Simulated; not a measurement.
In the unnamed program at the r²SCAN level (PAW), SnSe in the orthorhombic phase (Pnma; Sn on 4c, Se on 4c) relaxes to a = 11.688 Å, b = 4.126 Å, c = 4.694 Å. Sn has 3 nearest neighbours from 2.76 Å (trigonal pyramidal); Se has 3 nearest neighbours from 2.76 Å (trigonal pyramidal). Against the elements it lies at -0.45 eV/atom, with no fitted shifts.

The Kohn–Sham gap is 1.01 eV (indirect).

Measured, for comparison: gap (eV) 0.91 [compiled measured gap; temperature not stated; as given in Manish Kothakonda, Aaron D. Kaplan, Eric B. Isaacs et al., ACS Materials Au (2022), arXiv:2208.02841] against 1.01 (no spin–orbit coupling). The calculation is for a static lattice.

Symmetry was held in the r²SCAN relaxation. A crystal of weakly bound layers computed without a dispersion correction: the cell and the soft elastic constants depend strongly on that. The references are the lowest solids computed at this level, not always the standard phases. Scalar-relativistic: spin–orbit coupling is off unless named, which matters more the heavier the elements.

Potentials: the earlier of the program's two PAW sets. The files were generated under PBE; for other functionals the program regenerates the frozen cores, and for LDA and PBEsol the local potential too.
